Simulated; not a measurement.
We consider antiferromagnetic bcc Cr, described by LC-ωPBE (plane waves, PAW).

Numerical settings: plane-wave cutoff 460 eV, 10×10×10 k mesh, Fermi–Dirac smearing 0.05 eV, spin-polarised with opposed moments, scalar-relativistic PAW data made under PBE.

Computed at the level's own relaxed cell.

Q: Predict the pressure derivative B′ of the bulk modulus, lattice constant a, magnetic moment (largest site, within a sphere) and equilibrium volume per atom.

A: 
- pressure derivative B′ of the bulk modulus: 4.9
- lattice constant a: 3.005 Å
- magnetic moment (largest site, within a sphere): 3.06 μB
- equilibrium volume per atom: 13.57 Å³/atom

Measured, for comparison: lattice constant a 2.877 Å, equilibrium volume per atom 11.91 Å³/atom (corrected for temperature and zero-point phonon effects; as tabulated in Levämäki et al. (2014), arXiv:1402.3671). Computed (rounded) less measured: lattice constant a +4.4 %, equilibrium volume per atom +13.9 %.

Note: the state found here is an insulator, with a gap of 3.8 eV on this k mesh, whereas real chromium is a metal, and all the values above belong to that state; the cell's volume is over a tenth larger than the measured one, and belongs to this insulating state with large moments, not to the metal that was measured; the commensurate order stands in for chromium's spin-density wave, and the size of the moments varies much between levels; the collinear magnetic order is the start's and need not be the measured one.

Moments are spin moments.

Computed values are for the static lattice.

Cost on a shared machine: around 50 core-minutes (rough).
